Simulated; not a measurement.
# SiH₅ (doublet): one geometry, many settings at distance Si1–H5 along a hydrogen transfer = 1.485 Å

What do other methods and options give for SiH₅ (doublet) at this geometry, and how long do they take?

The runs use an electronic-structure code, Gaussian basis; the settings change from run to run.

10 further runs of the same task are left out: 9 that didn't finish, 1 set aside as unsound or not needed.

## (1) What is computed

The geometry derives from fragments relaxed apart (PBE0/def2-TZVP) and kept rigid, so it is no stationary point. A hydrogen atom is moved between rigid fragments.

6 atoms, charge 0, spin multiplicity 2.

Atoms are counted from 1 here; the program's logs count them from 0.

Bond lengths: Si1–H2 1.485 Å, Si1–H3 1.485 Å, Si1–H4 1.485 Å, Si1–H5 1.485 Å. Angles: H2–Si1–H3 109.5°, H2–Si1–H4 109.5°, H2–Si1–H5 109.5°, H3–Si1–H4 109.5°, H3–Si1–H5 109.5°, H4–Si1–H5 109.5°.

## (2) CASCI(9,6)/6-31G*

File in.yaml:

```yaml
crystal:
  periodic: [false, false, false]
  atoms:
    - {symbol: Si, position_ang: [-0.085716, 0.000000, 0.000000]}
    - {symbol: H, position_ang: [-0.580588, 1.399708, 0.000000]}
    - {symbol: H, position_ang: [-0.580588, -0.699854, 1.212183]}
    - {symbol: H, position_ang: [-0.580588, -0.699854, -1.212183]}
    - {symbol: H, position_ang: [1.398899, 0.000000, 0.000000]}
    - {symbol: H, position_ang: [2.731284, 0.000000, 0.000000]}
basis:
  gaussian: {orbitals: "6-31G*"}
magnetization: {spin_polarized: false, initial_magnetization: 1}
correlation: {active_space: {window: {electrons: 9, orbitals: 6}, fixed_orbitals: true, states: [{multiplicity: 2, weights: [1, 1, 0.5]}], root: 2}}
accuracy: high
```

Launch:

```console
dft run in.yaml --threads 1 --pin off --events-out ev --progress --plain --max-ram 2393MiB
```

Standard output:

```text
Functional definition: HF
  name "HF"
  cite "Fock, Z. Phys. 61, 126 (1930) doi:10.1007/BF01340294"
  parent pbe
  exchange = exact_x
  correlation = 0
612 factors; integrals over basis functions are off by at most 5.0e-9 eV
mean field evaluation 1: about -7936.5236 eV, gradient 9.9e0 eV
mean field evaluation 2: about -7936.5531 eV, gradient 1.0e1 eV
mean field evaluation 4: about -7937.6619 eV, gradient 7.5e-1 eV
mean field evaluation 8: about -7937.6696 eV, gradient 2.0e-1 eV
mean field -7937.66986364 eV, -291.7039871430 hartree, gradient 2.2e-8 eV, S^2 0.750000; 0 other end points of the search recorded, 0 dependent functions left out
reference -7937.66986364 eV, -291.7039871430 hartree; 10, 9 occupied and 19, 20 virtual orbitals, 612 factors
state -7937.71469547 eV, -291.7056346822 hartree
state -7929.53098926 eV, -291.4048890261 hartree
state -7927.78611823 eV, -291.3407661985 hartree
Total energy: -7927.78611823 eV, -291.3407661985 hartree
```

Run time: 0.21 s. Hardware: 1 thread of Arm Neoverse V1, shared host.

From the report: 55 determinants; active occupations (of the averaged states) 2.00, 2.00, 2.00, 1.72, 0.90, 0.39.

## (3) BCCD on ROHF/STO-3G

in.yaml, as its differences from that of step 2:

```diff
@@ -10,5 +10,5 @@
 basis:
-  gaussian: {orbitals: "6-31G*"}
+  gaussian: {orbitals: STO-3G}
 magnetization: {spin_polarized: false, initial_magnetization: 1}
-correlation: {active_space: {window: {electrons: 9, orbitals: 6}, fixed_orbitals: true, states: [{multiplicity: 2, weights: [1, 1, 0.5]}], root: 2}}
-accuracy: high
+correlation: {method: bccd, electrons: all}
+scf: {lower_state_search: off}
```

Same command.

Standard output (excerpt; [...] marks lines left out):

```text
Functional definition: HF
  name "HF"
  cite "Fock, Z. Phys. 61, 126 (1930) doi:10.1007/BF01340294"
  parent pbe
[...]
154 factors; integrals over basis functions are off by at most 4.1e-5 eV
[...]
mean field -7846.61948890 eV, -288.3579475875 hartree, gradient 4.1e-6 eV, S^2 0.750000; 0 other end points of the search recorded, 0 dependent functions left out
reference -7846.61948890 eV, -288.3579475875 hartree; 10, 9 occupied and 4, 5 virtual orbitals, 154 factors
second order -1.37674119 eV of doubles, -0.01845161 eV of singles
cycle   1  -1.82533709 eV  change   -4.3e-1 eV  update   5.5e-2
[...]
cycle   9  -2.07345345 eV  change   -1.1e-5 eV  update   7.4e-6
Total energy: -7848.69294236 eV, -288.4341455965 hartree
Checks for a lower state left out: stability, starts, cluster_reference, orbital_swaps, neighbouring_geometries, increment
```

Wall time 0.3 s (1 thread of Arm Neoverse V1, shared host).

From the report: correlation -2.0735 eV; largest double amplitude 0.07.

## (4) BCCD/def2-mTZVP

in.yaml, as its differences from that of step 3:

```diff
@@ -10,5 +10,6 @@
 basis:
-  gaussian: {orbitals: STO-3G}
-magnetization: {spin_polarized: false, initial_magnetization: 1}
-correlation: {method: bccd, electrons: all}
-scf: {lower_state_search: off}
+  gaussian: {orbitals: def2-mTZVP}
+magnetization: {spin_polarized: true, initial_magnetization: 1}
+hamiltonian: {xc: {name: PBE}}
+correlation: {method: bccd, electrons: outside_noble_gas}
+scf: {omitted_lower_state_checks: [cluster_reference]}
```

Launched as before.

Standard output (excerpt; [...] marks lines left out):

```text
Functional definition: PBE
  name "PBE"
  cite "Perdew, Burke & Ernzerhof, Phys. Rev. Lett. 77, 3865 (1996) doi:10.1103/PhysRevLett.77.3865"
  parent pbe
[...]
366 factors; integrals over basis functions are off by at most 7.5e-4 eV
[...]
mean field -7951.34978020 eV, -292.2067148039 hartree, gradient 4.0e-6 eV, S^2 0.752965; 0 other end points of the search recorded, 0 dependent functions left out
5 core orbitals not correlated: weight in the atoms' cores, before any rotation towards them, 1.000 or more for the frozen orbitals, at most 0.000 for the correlated occupied ones
reference -7937.73189413 eV, -291.7062667215 hartree; 5, 4 occupied and 27, 28 virtual orbitals, 366 factors
second order -2.57389051 eV of doubles, -0.27176245 eV of singles
cycle   1  -3.24071523 eV  change   -4.0e-1 eV  update   5.2e-2
[...]
cycle   9  -3.42627886 eV  change   -1.4e-6 eV  update   8.0e-6
Total energy: -7941.15817299 eV, -291.8321801471 hartree
Checks for a lower state left out: cluster_reference
```

Run time: 1.3 s. Hardware: 1 thread of Arm Neoverse V1, shared host.

From the report: ⟨S²⟩ of the determinant 0.753 (pure doublet: 0.75); correlation -3.4263 eV; largest double amplitude 0.04.

## (5) The runs in one table

```csv
level,correlated,functions,energy (eV),time
"CASCI(9,6)/6-31G* (excited root 2 of an average)",,29,-7927.7861,0.21 s
BCCD on ROHF/STO-3G,all,14,-7848.6929,0.3 s
BCCD/def2-mTZVP (on PBE orbitals),outside noble gas,37,-7941.1582,1.3 s
```

## (6) Outcome

| quantity | value |
| --- | --- |
| runs | 3 |
| quickest | CASCI(9,6)/6-31G* (excited root 2 of an average), 0.21 s |
| slowest | BCCD/def2-mTZVP (on PBE orbitals), 1.3 s |

Total energies in different bases, with other cores or another treatment of relativity can't be set against each other. BCCD/def2-mTZVP (on PBE orbitals) took 6 times as long as CASCI(9,6)/6-31G* (excited root 2 of an average); the jobs differ in more than the method.
